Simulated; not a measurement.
System: antifluorite Mg₂Sn. Method: r²SCAN+rVV10 (PAW).

Settings: plane-wave cutoff 560 eV, 10×10×10 k mesh, Fermi–Dirac smearing 0.01 eV, scalar-relativistic PAW data made under PBE.

Properties against volume:

```csv
V (Å³/atom),P (GPa),direct gap at Γ (eV),smallest gap on the k mesh (eV)
24.011,3.30,2.420,0.311
24.522,2.09,2.289,0.276
25.033,0.99,2.162,0.239
25.544,0.00,2.039,0.203
26.055,-0.89,1.919,0.169
26.566,-1.70,1.803,0.135
27.077,-2.42,1.690,0.102
```

The fundamental gap (0.20 eV at the equilibrium volume, with added k points) lies elsewhere than Γ–Γ.

Measured, for comparison: band gap 0.36 eV (temperature not stated, not corrected to a static lattice, indirect, Γ–X; as tabulated in Ryu et al. (2019), arXiv:1905.06140).

Spin–orbit coupling is not included.

The program is an electronic-structure code.
